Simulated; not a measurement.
# NH− (quartet): wave-function methods side by side at distance N1–H2 = 2.000 Å, 6-31++G**, part 2 of 2

Gaussian basis; 6-31++G**, core rule «outside noble gas», up to 1 orbitals frozen. The steps go on from the part before.

**9. CASSCF and MRCISD+Q, 7 electrons in 5 orbitals**

Contents of in.yaml:

```yaml
crystal:
  periodic: [false, false, false]
  atoms:
    - {symbol: N, position_ang: [0.000000, 0.000000, 0.000000]}
    - {symbol: H, position_ang: [0.000000, 0.000000, 2.000000]}
basis:
  gaussian: {orbitals: "6-31++G**"}
total_charge: -1
magnetization: {spin_polarized: false, initial_magnetization: 3}
correlation: {method: fic_mrcisd_q, electrons: outside_noble_gas, active_space: {window: {electrons: 7, orbitals: 5}, shells: [{species: H, l: s, shell: 1}, {species: "N", l: s, shell: 2}, {species: "N", l: p, shell: 2}]}}
```

Command:

```bash
$ dft run in.yaml --threads 1 --pin off --events-out ev --progress --plain --max-ram 2393MiB
```

The log of the run, cut to the lines that bear on the results:

```text
Functional definition: HF
  name "HF"
  cite "Fock, Z. Phys. 61, 126 (1930) doi:10.1007/BF01340294"
  parent pbe
[...]
379 factors; integrals over basis functions are off by at most 2.1e-7 eV
[...]
mean field -1492.69101680 eV, -54.8553830852 hartree, gradient 1.2e-6 eV, S^2 3.750000; 7 other end points of the search recorded, 0 dependent functions left out
reference -1492.69101680 eV, -54.8553830852 hartree; 6, 3 occupied and 19, 22 virtual orbitals, 379 factors
state -1492.69101680 eV, -54.8553830852 hartree
contracted CI cycle   1: correlation 0.00000000 eV, 0.0000000000 hartree, residual 1.63e1 eV
contracted CI cycle   2: correlation -3.23135474 eV, -0.1187500962 hartree, residual 2.77e0 eV
contracted CI cycle   3: correlation -3.39160168 eV, -0.1246390629 hartree, residual 9.06e-1 eV
contracted CI cycle   4: correlation -3.41500761 eV, -0.1254992149 hartree, residual 3.60e-1 eV
contracted CI cycle   5: correlation -3.41805922 eV, -0.1256113596 hartree, residual 9.71e-2 eV
contracted CI cycle   6: correlation -3.41826293 eV, -0.1256188458 hartree, residual 2.70e-2 eV
contracted CI cycle   7: correlation -3.41827869 eV, -0.1256194248 hartree, residual 7.69e-3 eV
contracted CI cycle   8: correlation -3.41827982 eV, -0.1256194665 hartree, residual 2.14e-3 eV
contracted CI cycle   9: correlation -3.41827991 eV, -0.1256194697 hartree, residual 6.46e-4 eV
contracted CI cycle  10: correlation -3.41827992 eV, -0.1256194701 hartree, residual 1.79e-4 eV
state -1492.69101680 eV, -54.8553830852 hartree; corrected -1496.35788890 eV, -54.9901381491 hartree
Total energy: -1496.35788890 eV, -54.9901381491 hartree
Checks for a lower state left out: starts, orbital_swaps
```

Wall time 0.48 s (1 thread of AMD EPYC 7B13, shared host).

From the report: 3 determinants; active occupations 2.00, 2.00, 1.00, 1.00, 1.00.

**10. CASSCF and NEVPT4(SD), 7 electrons in 5 orbitals**

Contents of in.yaml:

```yaml
crystal:
  periodic: [false, false, false]
  atoms:
    - {symbol: N, position_ang: [0.000000, 0.000000, 0.000000]}
    - {symbol: H, position_ang: [0.000000, 0.000000, 2.000000]}
basis:
  gaussian: {orbitals: "6-31++G**"}
total_charge: -1
magnetization: {spin_polarized: false, initial_magnetization: 3}
correlation: {method: fic_nevpt4_sd, electrons: outside_noble_gas, active_space: {window: {electrons: 7, orbitals: 5}, shells: [{species: H, l: s, shell: 1}, {species: "N", l: s, shell: 2}, {species: "N", l: p, shell: 2}]}}
```

Launched as before.

The log of the run, cut to the lines that bear on the results:

```text
Functional definition: HF
  name "HF"
  cite "Fock, Z. Phys. 61, 126 (1930) doi:10.1007/BF01340294"
  parent pbe
[...]
379 factors; integrals over basis functions are off by at most 2.1e-7 eV
[...]
mean field -1492.69101680 eV, -54.8553830852 hartree, gradient 1.2e-6 eV, S^2 3.750000; 7 other end points of the search recorded, 0 dependent functions left out
reference -1492.69101680 eV, -54.8553830852 hartree; 6, 3 occupied and 19, 22 virtual orbitals, 379 factors
state -1492.69101680 eV, -54.8553830852 hartree
state -1492.69101680 eV, -54.8553830852 hartree; corrected -1496.21713759 eV, -54.9849656339 hartree
Total energy: -1496.21713759 eV, -54.9849656339 hartree
Checks for a lower state left out: starts, orbital_swaps
```

Wall time 0.45 s (1 thread of AMD EPYC 7B13, shared host).

From the report: 3 determinants; active occupations 2.00, 2.00, 1.00, 1.00, 1.00.

**11. CASSCF and NEVPT2, 7 electrons in 5 orbitals**

Contents of in.yaml:

```yaml
crystal:
  periodic: [false, false, false]
  atoms:
    - {symbol: N, position_ang: [0.000000, 0.000000, 0.000000]}
    - {symbol: H, position_ang: [0.000000, 0.000000, 2.000000]}
basis:
  gaussian: {orbitals: "6-31++G**"}
total_charge: -1
magnetization: {spin_polarized: false, initial_magnetization: 3}
correlation: {method: sc_nevpt2, electrons: outside_noble_gas, active_space: {window: {electrons: 7, orbitals: 5}, shells: [{species: H, l: s, shell: 1}, {species: "N", l: s, shell: 2}, {species: "N", l: p, shell: 2}]}}
```

The command is unchanged.

The log of the run, cut to the lines that bear on the results:

```text
Functional definition: HF
  name "HF"
  cite "Fock, Z. Phys. 61, 126 (1930) doi:10.1007/BF01340294"
  parent pbe
[...]
379 factors; integrals over basis functions are off by at most 2.1e-7 eV
[...]
mean field -1492.69101680 eV, -54.8553830852 hartree, gradient 1.2e-6 eV, S^2 3.750000; 7 other end points of the search recorded, 0 dependent functions left out
reference -1492.69101680 eV, -54.8553830852 hartree; 6, 3 occupied and 19, 22 virtual orbitals, 379 factors
state -1492.69101680 eV, -54.8553830852 hartree
state -1492.69101680 eV, -54.8553830852 hartree; corrected -1495.44156475 eV, -54.9564638579 hartree
Total energy: -1495.44156475 eV, -54.9564638579 hartree
Checks for a lower state left out: starts, orbital_swaps
```

It took 0.27 s on 1 thread of AMD EPYC 7B13, shared host.

From the report: 3 determinants; active occupations 2.00, 2.00, 1.00, 1.00, 1.00.

**12. Full CI**

Contents of in.yaml:

```yaml
crystal:
  periodic: [false, false, false]
  atoms:
    - {symbol: N, position_ang: [0.000000, 0.000000, 0.000000]}
    - {symbol: H, position_ang: [0.000000, 0.000000, 2.000000]}
basis:
  gaussian: {orbitals: "6-31++G**"}
total_charge: -1
magnetization: {spin_polarized: false, initial_magnetization: 3}
correlation: {method: fci, electrons: outside_noble_gas}
```

Same command.

The log of the run, cut to the lines that bear on the results:

```text
Functional definition: HF
  name "HF"
  cite "Fock, Z. Phys. 61, 126 (1930) doi:10.1007/BF01340294"
  parent pbe
[...]
379 factors; integrals over basis functions are off by at most 2.1e-7 eV
[...]
mean field -1492.69101680 eV, -54.8553830852 hartree, gradient 1.2e-6 eV, S^2 3.750000; 7 other end points of the search recorded, 0 dependent functions left out
[...]
determinant -1492.69101680 eV, -54.8553830852 hartree, with singles and doubles -1496.41345141 eV, -54.9921800339 hartree
determinant -1490.99588046 eV, -54.7930879735 hartree, with singles and doubles -1494.77295494 eV, -54.9318929005 hartree
1 core orbitals not correlated: weight in the atoms' cores, before any rotation towards them, 1.000 or more for the frozen orbitals, at most 0.000 for the correlated occupied ones
reference -1492.69101680 eV, -54.8553830852 hartree; 5, 2 occupied and 19, 22 virtual orbitals, 379 factors
state -1496.52464811 eV, -54.9962664373 hartree
Total energy: -1496.52464811 eV, -54.9962664373 hartree
```

It took 36 s on 1 thread of AMD EPYC 7B13, shared host; peak memory 0.4 GiB.

From the report: 2,943,076 determinants, symmetry A2.

**13. Natural occupations**

Natural occupations of the FCI state about the gap (report; correlated orbitals 1 to 10): 1.966, 1.897, 1.006, 0.989, 0.989, 0.062, 0.026, 0.014, 0.012, 0.012. The count of effectively unpaired electrons, Σ n²(2 − n)², is 3.06; a single determinant of this spin has 3.

**14. Misses and costs**

The yardstick is full CI for this spin, exact in this basis with these frozen cores. Rows without a time are mean-field rows or come out of runs for another level: lower rungs of the coupled-cluster runs, CASSCF and MRCISD of the multireference runs, or the Hartree-Fock search.

Differences are taken before rounding.

```
            method  energy from the lowest ROHF (meV)  from FCI (meV)    time
               ROHF                               0.0         +3833.7        
               UHF                            -204.6         +3629.0        
              RMP2                           -2894.4          +939.3        
              UMP2                           -2914.1          +919.6        
              CISD                           -3578.1          +255.6  0.87 s
             RCCSD                           -3725.1          +108.6        
             UCCSD                           -3715.5          +118.1        
          RCCSD(T)                           -3802.9           +30.8  0.79 s
          UCCSD(T)                           -3797.8           +35.9  0.93 s
           BCCD(T)                           -3802.4           +31.2  0.87 s
            RCCSDT                           -3828.8            +4.9        
            UCCSDT                           -3830.1            +3.6        
         RCCSDT(Q)                           -3833.8            -0.2     3 s
         UCCSDT(Q)                           -3835.1            -1.4   3.3 s
    CASSCF valence                               0.0         +3833.6        
    NEVPT2 valence                           -2750.6         +1083.1  0.27 s
NEVPT4(SD) valence                           -3526.2          +307.5  0.45 s
    MRCISD valence                           -3418.3          +415.4        
  MRCISD+Q valence                           -3666.9          +166.8  0.48 s
               FCI                           -3833.7               0    36 s
```

Among the levels timed on like hardware and quicker than the yardstick, those that no quicker one beats, quickest first: NEVPT2 valence (0.27 s, +1083.1 meV); NEVPT4(SD) valence (0.45 s, +307.5 meV); MRCISD+Q valence (0.48 s, +166.8 meV); RCCSD(T) (0.79 s, +30.8 meV); RCCSDT(Q) (3 s, -0.2 meV). Runs this short are mostly start-up, so their order is noise.

**15. Summary of results**

This closing draws on all 2 parts.

```
                         quantity                                                              value
          FCI from the ROHF energy                                                         -3.8337 eV
                    RMP2 from FCI                                                         +939.3 meV
                    UMP2 from FCI                                                         +919.6 meV
                   RCCSD from FCI                                                         +108.6 meV
                RCCSD(T) from FCI                                                          +30.8 meV
                UCCSD(T) from FCI                                                          +35.9 meV
               RCCSDT(Q) from FCI                                                           -0.2 meV
               UCCSDT(Q) from FCI                                                           -1.4 meV
          NEVPT2 valence from FCI                                                        +1083.1 meV
      NEVPT4(SD) valence from FCI                                                         +307.5 meV
        MRCISD+Q valence from FCI                                                         +166.8 meV
levels within 1 kcal/mol (43 meV)  RCCSD(T), UCCSD(T), BCCD(T), RCCSDT, UCCSDT, RCCSDT(Q), UCCSDT(Q)
                    T1 diagnostic                                                              0.072
   effectively unpaired electrons                                                               3.06
```

RCCSD(T) misses by +30.8 meV, 0.8 % of the correlation energy. The occupations are near whole numbers, but T1 = 0.072 shows that the orbitals relax strongly. Of the multireference levels listed MRCISD+Q valence comes nearest in total energy (+166.8 meV), which doesn't show that its space is the better one. These misses are within one basis, not against nature; the frozen cores of restricted and unrestricted runs differ, which can shift their rows.

Levels on UHF freeze UHF's core orbitals, full CI those of ROHF, so the U rows can settle a little off it for that reason alone.

With open shells the CI space here admits some higher excitations, so it is larger than plain CISD.
